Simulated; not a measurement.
## Sr: computed property card

Sr (fcc (Cu type), space group No. 225), a = b = c = 5.919 Å, α = β = γ = 90.00°; the cell used has 1 atom.

Space group Fm-3m (No. 225), fcc (Cu type); conventional cell a = b = c = 5.9195 Å, α = β = γ = 90.00°.

Method: PBEsol (plane waves, PAW). The cell and atoms are relaxed at this level. Other levels are named where they apply.

### Cell and energy

```yaml
volume_per_atom: 51.86 Å³
density: 2.81 g/cm³
```

### Electronic structure

```yaml
electronic_character: metallic (no gap)
Density of states at the Fermi level: 0.62 states/eV per atom (mean over ±0.08 eV)
```

Measured values beside these (the calculation is for a static lattice, so differences also hold thermal and zero-point effects unless the basis says static lattice):

```tsv
quantity	measured	PBEsol	basis and source
a (Å)	6.045	5.919	static lattice; 0 K; as given in Gábor I. Csonka, John P. Perdew, Adrienn Ruzsinszky et al., Physical Review B (2009), arXiv:0903.4037
```

The cell was relaxed with PBEsol under the symmetry of its start. Scalar-relativistic: spin–orbit coupling is off unless named, which matters more the heavier the elements.

Potentials: the earlier of the program's two PAW sets. The files were generated under PBE; for other functionals the program regenerates the frozen cores, and for LDA and PBEsol the local potential too.
